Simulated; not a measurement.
ZrB$_{2}$ in space group P6/mmm (No. 191; Zr on 1a, B on 2d), r²SCAN in a plane-wave PAW code, all energies at zero smearing, with the estimated change up to a 700 eV cutoff added, with one set of potentials and settings (totals compare only within such a set). Cell of 3 atoms (1 Zr, 2 B): -4511.338 eV.

| element | reference phase | E (eV/atom) |
|---|---|---|
| Zr | P6_3/mmc, 2 atoms in the cell | -4195.0260 |
| B | R-3m, 12 atoms in the cell | -156.5544 |

Formation energy per atom, worked out: (-4511.338 − 1×(-4195.0260) − 2×(-156.5544))/3 = -1.068 eV/atom (-103 kJ per mol of atoms), at 0 K, without zero-point energy or fitted corrections.

Measured, for comparison: ΔH_f (eV/atom) -1.11 [room temperature; 298 K; as given in Amanda Wang, Ryan Kingsbury, Matthew McDermott et al., Scientific Reports (2021), doi:10.1038/s41598-021-94550-5] against -1.07. The calculation is for a static lattice.

The r²SCAN relaxation kept the symmetry of its start. The run is not spin-polarised. The references are the lowest solids computed at this level, not always the standard phases.

Potentials: the later of the program's two PAW sets.
